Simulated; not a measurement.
# BHF (doublet): PBE, BLYP, r2SCAN, B97M-V, PBE0, B3LYP, wB97M-V, B2PLYP over vertical spin and charge gaps, def2-QZVPP, part 2 of 3

Gaussian basis; def2-QZVPP, all electrons in the functionals, frozen cores in the correlation of double hybrids and RPA. Earlier steps stand in the parts before.

### 14 B97M-V, charge 0, doublet

Contents of in.yaml:

```yaml
crystal:
  periodic: [false, false, false]
  atoms:
    - {symbol: B, position_ang: [0.000000, -0.193343, 0.758138]}
    - {symbol: F, position_ang: [0.000000, 0.073312, -0.515115]}
    - {symbol: H, position_ang: [0.000000, 0.691921, 1.577603]}
basis:
  gaussian: {orbitals: "def2-QZVPP.json"}
magnetization: {spin_polarized: true, initial_magnetization: 1}
hamiltonian: {xc: {name: B97M-V}}
```

Launch:

```sh
$ dft run in.yaml --threads 1 --pin off --events-out ev --progress --plain --max-ram 2393MiB
```

Standard output (excerpt; [...] marks lines left out):

```text
Functional definition: B97M-V
  name "B97M-V"
  cite "Mardirossian & Head-Gordon, J. Chem. Phys. 142, 074111 (2015) doi:10.1063/1.4907719"
  cite "Becke, J. Chem. Phys. 107, 8554 (1997) doi:10.1063/1.475007"
  cite "Vydrov & Van Voorhis, J. Chem. Phys. 133, 244103 (2010) doi:10.1063/1.3521275"
  # Of w^i u^j: cxij and so on, Table III.
[...]
  gx(w, u) = cx00 + cx01*u + cx02*u^2 + (cx10 + cx11*u)*w
[...]
  gos(w, u) = cos00 + cos01*u + cos03*u^3 + cos10*w + cos32*w^3*u^2
[...]
      + integral(e_c_pw_mod_opposite_spin*gos(b97_w_opposite, b97_u_opposite)) + vv10(b, c)
446 factors; their error is unknown
[...]
mean field -3409.11217719 eV, -125.2825617324 hartree, gradient 8.6e-5 eV, S^2 0.752214; 0 other end points of the search recorded, 0 dependent functions left out
reference -3409.11223506 eV, -125.2825638592 hartree; 8, 7 occupied and 136, 137 virtual orbitals, 446 factors
Total energy: -3409.11223506 eV, -125.2825638592 hartree
```

It took 6 s on 1 thread of Arm Neoverse V2, shared host.

From the report: ⟨S²⟩ of the determinant 0.752 (pure doublet: 0.75).

### 15 B97M-V, charge 0, quartet

Changes to in.yaml since step 14:

```diff
@@ -8,3 +8,3 @@
   gaussian: {orbitals: "def2-QZVPP.json"}
-magnetization: {spin_polarized: true, initial_magnetization: 1}
+magnetization: {spin_polarized: true, initial_magnetization: 3}
 hamiltonian: {xc: {name: B97M-V}}
```

The command is unchanged.

Standard output (excerpt; [...] marks lines left out):

```text
Functional definition: B97M-V
  name "B97M-V"
  cite "Mardirossian & Head-Gordon, J. Chem. Phys. 142, 074111 (2015) doi:10.1063/1.4907719"
  cite "Becke, J. Chem. Phys. 107, 8554 (1997) doi:10.1063/1.475007"
  cite "Vydrov & Van Voorhis, J. Chem. Phys. 133, 244103 (2010) doi:10.1063/1.3521275"
  # Of w^i u^j: cxij and so on, Table III.
[...]
  gx(w, u) = cx00 + cx01*u + cx02*u^2 + (cx10 + cx11*u)*w
[...]
  gos(w, u) = cos00 + cos01*u + cos03*u^3 + cos10*w + cos32*w^3*u^2
[...]
      + integral(e_c_pw_mod_opposite_spin*gos(b97_w_opposite, b97_u_opposite)) + vv10(b, c)
446 factors; their error is unknown
[...]
mean field -3401.75298210 eV, -125.0121163013 hartree, gradient 6.5e-5 eV, S^2 3.753684; 0 other end points of the search recorded, 0 dependent functions left out
reference -3401.75304751 eV, -125.0121187051 hartree; 9, 6 occupied and 135, 138 virtual orbitals, 446 factors
Total energy: -3401.75304751 eV, -125.0121187051 hartree
```

It took 6.5 s on 1 thread of Arm Neoverse V2, shared host.

From the report: ⟨S²⟩ of the determinant 3.754 (pure quartet: 3.75).

From charge 0, doublet: +710.1 kJ/mol.

### 16 B97M-V, charge 1, singlet

Changes to in.yaml since step 15:

```diff
@@ -8,3 +8,3 @@
   gaussian: {orbitals: "def2-QZVPP.json"}
-magnetization: {spin_polarized: true, initial_magnetization: 3}
+total_charge: 1
 hamiltonian: {xc: {name: B97M-V}}
```

Launched as before.

Standard output (excerpt; [...] marks lines left out):

```text
Functional definition: B97M-V
  name "B97M-V"
  cite "Mardirossian & Head-Gordon, J. Chem. Phys. 142, 074111 (2015) doi:10.1063/1.4907719"
  cite "Becke, J. Chem. Phys. 107, 8554 (1997) doi:10.1063/1.475007"
  cite "Vydrov & Van Voorhis, J. Chem. Phys. 133, 244103 (2010) doi:10.1063/1.3521275"
  # Of w^i u^j: cxij and so on, Table III.
[...]
  gx(w, u) = cx00 + cx01*u + cx02*u^2 + (cx10 + cx11*u)*w
[...]
  gos(w, u) = cos00 + cos01*u + cos03*u^3 + cos10*w + cos32*w^3*u^2
[...]
      + integral(e_c_pw_mod_opposite_spin*gos(b97_w_opposite, b97_u_opposite)) + vv10(b, c)
446 factors; their error is unknown
[...]
mean field -3399.94274893 eV, -124.9455914593 hartree, gradient 1.1e-5 eV, S^2 0.000000; 0 other end points of the search recorded, 0 dependent functions left out
reference -3399.94278354 eV, -124.9455927310 hartree; 7, 7 occupied and 137, 137 virtual orbitals, 446 factors
Total energy: -3399.94278354 eV, -124.9455927310 hartree
```

Wall time 4.8 s (1 thread of Arm Neoverse V2, shared host).

From charge 0, doublet: +884.7 kJ/mol.

### 17 B97M-V, charge 1, triplet

Changes to in.yaml since step 16:

```diff
@@ -9,2 +9,3 @@
 total_charge: 1
+magnetization: {spin_polarized: true, initial_magnetization: 2}
 hamiltonian: {xc: {name: B97M-V}}
```

Launched as before.

Standard output (excerpt; [...] marks lines left out):

```text
Functional definition: B97M-V
  name "B97M-V"
  cite "Mardirossian & Head-Gordon, J. Chem. Phys. 142, 074111 (2015) doi:10.1063/1.4907719"
  cite "Becke, J. Chem. Phys. 107, 8554 (1997) doi:10.1063/1.475007"
  cite "Vydrov & Van Voorhis, J. Chem. Phys. 133, 244103 (2010) doi:10.1063/1.3521275"
  # Of w^i u^j: cxij and so on, Table III.
[...]
  gx(w, u) = cx00 + cx01*u + cx02*u^2 + (cx10 + cx11*u)*w
[...]
  gos(w, u) = cos00 + cos01*u + cos03*u^3 + cos10*w + cos32*w^3*u^2
[...]
      + integral(e_c_pw_mod_opposite_spin*gos(b97_w_opposite, b97_u_opposite)) + vv10(b, c)
446 factors; their error is unknown
[...]
mean field -3394.26444606 eV, -124.7369176777 hartree, gradient 3.2e-5 eV, S^2 2.004658; 0 other end points of the search recorded, 0 dependent functions left out
reference -3394.26449020 eV, -124.7369192997 hartree; 8, 6 occupied and 136, 138 virtual orbitals, 446 factors
Total energy: -3394.26449020 eV, -124.7369192997 hartree
```

Run time: 9.5 s. Hardware: 1 thread of Arm Neoverse V2, shared host.

From the report: ⟨S²⟩ of the determinant 2.005 (pure triplet: 2.00).

From charge 0, doublet: +1432.6 kJ/mol.

### 18 PBE0, charge 0, doublet

Changes to in.yaml since step 17:

```diff
@@ -8,4 +8,4 @@
   gaussian: {orbitals: "def2-QZVPP.json"}
-total_charge: 1
-magnetization: {spin_polarized: true, initial_magnetization: 2}
-hamiltonian: {xc: {name: B97M-V}}
+magnetization: {spin_polarized: true, initial_magnetization: 1}
+hamiltonian: {xc: {name: PBE0}}
+output: {orbitals: {seedname: orbitals}}
```

The command is unchanged.

Standard output (excerpt; [...] marks lines left out):

```text
Functional definition: PBE0
  name "PBE0"
  cite "Adamo & Barone, J. Chem. Phys. 110, 6158 (1999) doi:10.1063/1.478522"
  cite "Perdew, Burke & Ernzerhof, Phys. Rev. Lett. 77, 3865 (1996) doi:10.1103/PhysRevLett.77.3865"
  parent pbe
[...]
446 factors; their error is unknown
[...]
mean field -3406.27819154 eV, -125.1784146809 hartree, gradient 2.1e-5 eV, S^2 0.751938; 0 other end points of the search recorded, 0 dependent functions left out
reference -3406.27822031 eV, -125.1784157379 hartree; 8, 7 occupied and 136, 137 virtual orbitals, 446 factors
Total energy: -3406.27822031 eV, -125.1784157379 hartree
```

Run time: 2 s. Hardware: 1 thread of Arm Neoverse V2, shared host.

From the report: ⟨S²⟩ of the determinant 0.752 (pure doublet: 0.75).

### 19 PBE0, charge 0, quartet

Changes to in.yaml since step 18:

```diff
@@ -8,3 +8,3 @@
   gaussian: {orbitals: "def2-QZVPP.json"}
-magnetization: {spin_polarized: true, initial_magnetization: 1}
+magnetization: {spin_polarized: true, initial_magnetization: 3}
 hamiltonian: {xc: {name: PBE0}}
```

The command is unchanged.

Standard output (excerpt; [...] marks lines left out):

```text
Functional definition: PBE0
  name "PBE0"
  cite "Adamo & Barone, J. Chem. Phys. 110, 6158 (1999) doi:10.1063/1.478522"
  cite "Perdew, Burke & Ernzerhof, Phys. Rev. Lett. 77, 3865 (1996) doi:10.1103/PhysRevLett.77.3865"
  parent pbe
[...]
446 factors; their error is unknown
[...]
mean field -3399.20908795 eV, -124.9186299156 hartree, gradient 4.7e-6 eV, S^2 3.753502; 0 other end points of the search recorded, 0 dependent functions left out
reference -3399.20912314 eV, -124.9186312089 hartree; 9, 6 occupied and 135, 138 virtual orbitals, 446 factors
Total energy: -3399.20912314 eV, -124.9186312089 hartree
```

Run time: 2.2 s. Hardware: 1 thread of Arm Neoverse V2, shared host.

From the report: ⟨S²⟩ of the determinant 3.754 (pure quartet: 3.75).

From charge 0, doublet: +682.1 kJ/mol.

### 20 PBE0, charge 1, singlet

Changes to in.yaml since step 19:

```diff
@@ -8,3 +8,3 @@
   gaussian: {orbitals: "def2-QZVPP.json"}
-magnetization: {spin_polarized: true, initial_magnetization: 3}
+total_charge: 1
 hamiltonian: {xc: {name: PBE0}}
```

The command is unchanged.

Standard output (excerpt; [...] marks lines left out):

```text
Functional definition: PBE0
  name "PBE0"
  cite "Adamo & Barone, J. Chem. Phys. 110, 6158 (1999) doi:10.1063/1.478522"
  cite "Perdew, Burke & Ernzerhof, Phys. Rev. Lett. 77, 3865 (1996) doi:10.1103/PhysRevLett.77.3865"
  parent pbe
[...]
446 factors; their error is unknown
[...]
mean field -3396.94963317 eV, -124.8355964837 hartree, gradient 6.7e-5 eV, S^2 0.000000; 0 other end points of the search recorded, 0 dependent functions left out
reference -3396.94965112 eV, -124.8355971435 hartree; 7, 7 occupied and 137, 137 virtual orbitals, 446 factors
Total energy: -3396.94965112 eV, -124.8355971435 hartree
```

Run time: 1.1 s. Hardware: 1 thread of Arm Neoverse V2, shared host.

From charge 0, doublet: +900.1 kJ/mol.

### 21 PBE0, charge 1, triplet

Changes to in.yaml since step 20:

```diff
@@ -9,2 +9,3 @@
 total_charge: 1
+magnetization: {spin_polarized: true, initial_magnetization: 2}
 hamiltonian: {xc: {name: PBE0}}
```

Launched as before.

Standard output (excerpt; [...] marks lines left out):

```text
Functional definition: PBE0
  name "PBE0"
  cite "Adamo & Barone, J. Chem. Phys. 110, 6158 (1999) doi:10.1063/1.478522"
  cite "Perdew, Burke & Ernzerhof, Phys. Rev. Lett. 77, 3865 (1996) doi:10.1103/PhysRevLett.77.3865"
  parent pbe
[...]
446 factors; their error is unknown
[...]
mean field -3391.54092550 eV, -124.6368301430 hartree, gradient 8.8e-6 eV, S^2 2.005936; 0 other end points of the search recorded, 0 dependent functions left out
reference -3391.54094814 eV, -124.6368309750 hartree; 8, 6 occupied and 136, 138 virtual orbitals, 446 factors
Total energy: -3391.54094814 eV, -124.6368309750 hartree
```

Run time: 2.4 s. Hardware: 1 thread of Arm Neoverse V2, shared host.

From the report: ⟨S²⟩ of the determinant 2.006 (pure triplet: 2.00).

From charge 0, doublet: +1421.9 kJ/mol.

### 22 B3LYP, charge 0, doublet

Contents of in.yaml:

```yaml
crystal:
  periodic: [false, false, false]
  atoms:
    - {symbol: B, position_ang: [0.000000, -0.193343, 0.758138]}
    - {symbol: F, position_ang: [0.000000, 0.073312, -0.515115]}
    - {symbol: H, position_ang: [0.000000, 0.691921, 1.577603]}
basis:
  gaussian: {orbitals: "def2-QZVPP.json"}
magnetization: {spin_polarized: true, initial_magnetization: 1}
hamiltonian: {xc: {name: B3LYP}}
```

Same command.

Standard output (excerpt; [...] marks lines left out):

```text
Functional definition: B3LYP
  name "B3LYP"
  cite "Stephens, Devlin, Chabalowski & Frisch, J. Phys. Chem. 98, 11623 (1994) doi:10.1021/j100096a001"
  cite "Becke, Phys. Rev. A 38, 3098 (1988) doi:10.1103/PhysRevA.38.3098"
  cite "Lee, Yang & Parr, Phys. Rev. B 37, 785 (1988) doi:10.1103/PhysRevB.37.785"
  cite "Vosko, Wilk & Nusair, Can. J. Phys. 58, 1200 (1980) doi:10.1139/p80-159"
[...]
446 factors; their error is unknown
[...]
mean field -3410.13946134 eV, -125.3203137288 hartree, gradient 2.6e-5 eV, S^2 0.751679; 0 other end points of the search recorded, 0 dependent functions left out
reference -3410.13965217 eV, -125.3203207415 hartree; 8, 7 occupied and 136, 137 virtual orbitals, 446 factors
Total energy: -3410.13965217 eV, -125.3203207415 hartree
```

It took 2.3 s on 1 thread of Arm Neoverse V2, shared host.

From the report: ⟨S²⟩ of the determinant 0.752 (pure doublet: 0.75).

### 23 B3LYP, charge 0, quartet

Changes to in.yaml since step 22:

```diff
@@ -8,3 +8,3 @@
   gaussian: {orbitals: "def2-QZVPP.json"}
-magnetization: {spin_polarized: true, initial_magnetization: 1}
+magnetization: {spin_polarized: true, initial_magnetization: 3}
 hamiltonian: {xc: {name: B3LYP}}
```

The command is unchanged.

Standard output (excerpt; [...] marks lines left out):

```text
Functional definition: B3LYP
  name "B3LYP"
  cite "Stephens, Devlin, Chabalowski & Frisch, J. Phys. Chem. 98, 11623 (1994) doi:10.1021/j100096a001"
  cite "Becke, Phys. Rev. A 38, 3098 (1988) doi:10.1103/PhysRevA.38.3098"
  cite "Lee, Yang & Parr, Phys. Rev. B 37, 785 (1988) doi:10.1103/PhysRevB.37.785"
  cite "Vosko, Wilk & Nusair, Can. J. Phys. 58, 1200 (1980) doi:10.1139/p80-159"
[...]
446 factors; their error is unknown
[...]
mean field -3402.82707637 eV, -125.0515885377 hartree, gradient 3.8e-6 eV, S^2 3.753774; 0 other end points of the search recorded, 0 dependent functions left out
reference -3402.82727856 eV, -125.0515959680 hartree; 9, 6 occupied and 135, 138 virtual orbitals, 446 factors
Total energy: -3402.82727856 eV, -125.0515959680 hartree
```

It took 2.3 s on 1 thread of Arm Neoverse V2, shared host.

From the report: ⟨S²⟩ of the determinant 3.754 (pure quartet: 3.75).

From charge 0, doublet: +705.5 kJ/mol.

### 24 B3LYP, charge 1, singlet

Changes to in.yaml since step 23:

```diff
@@ -8,3 +8,3 @@
   gaussian: {orbitals: "def2-QZVPP.json"}
-magnetization: {spin_polarized: true, initial_magnetization: 3}
+total_charge: 1
 hamiltonian: {xc: {name: B3LYP}}
```

The command is unchanged.

Standard output (excerpt; [...] marks lines left out):

```text
Functional definition: B3LYP
  name "B3LYP"
  cite "Stephens, Devlin, Chabalowski & Frisch, J. Phys. Chem. 98, 11623 (1994) doi:10.1021/j100096a001"
  cite "Becke, Phys. Rev. A 38, 3098 (1988) doi:10.1103/PhysRevA.38.3098"
  cite "Lee, Yang & Parr, Phys. Rev. B 37, 785 (1988) doi:10.1103/PhysRevB.37.785"
  cite "Vosko, Wilk & Nusair, Can. J. Phys. 58, 1200 (1980) doi:10.1139/p80-159"
[...]
446 factors; their error is unknown
[...]
mean field -3400.79718713 eV, -124.9769914840 hartree, gradient 1.4e-5 eV, S^2 0.000000; 0 other end points of the search recorded, 0 dependent functions left out
reference -3400.79734018 eV, -124.9769971083 hartree; 7, 7 occupied and 137, 137 virtual orbitals, 446 factors
Total energy: -3400.79734018 eV, -124.9769971083 hartree
```

It took 1.4 s on 1 thread of Arm Neoverse V2, shared host.

From charge 0, doublet: +901.4 kJ/mol.

### 25 B3LYP, charge 1, triplet

Changes to in.yaml since step 24:

```diff
@@ -9,2 +9,3 @@
 total_charge: 1
+magnetization: {spin_polarized: true, initial_magnetization: 2}
 hamiltonian: {xc: {name: B3LYP}}
```

Launched as before.

Standard output (excerpt; [...] marks lines left out):

```text
Functional definition: B3LYP
  name "B3LYP"
  cite "Stephens, Devlin, Chabalowski & Frisch, J. Phys. Chem. 98, 11623 (1994) doi:10.1021/j100096a001"
  cite "Becke, Phys. Rev. A 38, 3098 (1988) doi:10.1103/PhysRevA.38.3098"
  cite "Lee, Yang & Parr, Phys. Rev. B 37, 785 (1988) doi:10.1103/PhysRevB.37.785"
  cite "Vosko, Wilk & Nusair, Can. J. Phys. 58, 1200 (1980) doi:10.1139/p80-159"
[...]
446 factors; their error is unknown
[...]
mean field -3395.30328324 eV, -124.7750942398 hartree, gradient 5.4e-5 eV, S^2 2.005047; 0 other end points of the search recorded, 0 dependent functions left out
reference -3395.30344711 eV, -124.7751002618 hartree; 8, 6 occupied and 136, 138 virtual orbitals, 446 factors
Total energy: -3395.30344711 eV, -124.7751002618 hartree
```

Wall time 2.4 s (1 thread of Arm Neoverse V2, shared host).

From the report: ⟨S²⟩ of the determinant 2.005 (pure triplet: 2.00).

From charge 0, doublet: +1431.5 kJ/mol.

(Part 2 of 3 ends here.)
